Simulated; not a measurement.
KTlO₂: competing structures

Theory: DFT PBEsol, scalar-relativistic, plane waves, PAW. Settings: cutoff 420 eV, Γ-centred meshes no coarser than 0.19 Å⁻¹ for metals and 0.3 Å⁻¹ for insulators (2π included), Gaussian smearing.

These are static lattice energies at zero pressure. Only the structures computed here compete, so a lower one can exist. For metals, differences of a few meV/atom aren't resolved. Spin–orbit coupling is left out. 

| # | started from | space group | atoms | V (Å³/atom) | ΔE (meV/atom) | gap on mesh (eV) | rattle test |
| --- | --- | --- | --- | --- | --- | --- | --- |
| 1 | database cell | R-3m (No. 166) | 4 | 15.6 | 0 | 0.96 | - |
| 2 | a rattled cell | R-3m (No. 166) | 8 | 15.7 | 31 | 0.97 | - |
| 3 | MAX phase (211) type, changed | P6_3/mmc (No. 194) | 8 | 15.4 | 126 | 0.35 | falls lower |
| 4 | sites of a reported CaFeO2 cell | P4/mmm (No. 123) | 4 | 17.5 | 296 | 0.00 | - |
| 5 | sites of a reported Na2MgPb cell, changed | P6_3/mmc (No. 194) | 8 | 18.2 | 694 | 0.00 | - |

The lowest structure: Space group R-3m (No. 166), trigonal, a = 3.446 Å, c = 18.173 Å. K is coordinated by 6 O at 2.70 Å; Tl has 6 O at 2.32 Å; O is coordinated by 3 Tl at 2.32 Å (next K at 2.70 Å). Its energy against the elements is -1.102 eV/atom. Energies over the elements count from the lowest elemental structures computed at the same level (O₂ as a molecule), with no empirical corrections.

```xyz
4
Lattice="1.7230 0.9948 6.0578 -1.7230 0.9948 6.0578 0.0000 -1.9895 6.0578" Properties=species:S:1:pos:R:3 pbc="T T T"
K     0.0000    0.0000    9.0867
Tl    0.0000    0.0000    0.0000
O     0.0000    0.0000   13.3124
O     0.0000    0.0000    4.8610
```

The second: Space group R-3m (No. 166), trigonal, a = 3.420 Å, c = 37.271 Å. Around K on Wyckoff site b (1 atom of the primitive cell) lie 6 O at 2.70 Å; K on Wyckoff site a (1 atom of the primitive cell) has 6 O at 2.76 Å, 2 Tl at 3.17 Å and 6 K at 3.42 Å; around Tl lie 6 O at 2.31–2.33 Å; O on Wyckoff site c (2 atoms of the primitive cell) has 3 Tl at 2.31 Å (next K at 2.70 Å).

Cost: 12 of the runs behind this took 1.1 s to 1.8 min of wall time each (median 41 s), on 1 to 4 threads of Arm Neoverse V1 or Arm Neoverse V2 (where recorded). Among them: PBEsol relaxation (2 atoms), 22 s on one thread; PBEsol cell relaxation (8 runs, 2 to 8 atoms), 23 s to 1.8 min each on 1 to 4 threads. Launch command of the longest: `dft run input.yaml --threads 1 --pin off --max-ram 2560MiB --backend cpu --events-out ev --progress --plain --runs-dir out`. This isn't a like-for-like benchmark. Some hosts were shared, and the program was a development build.
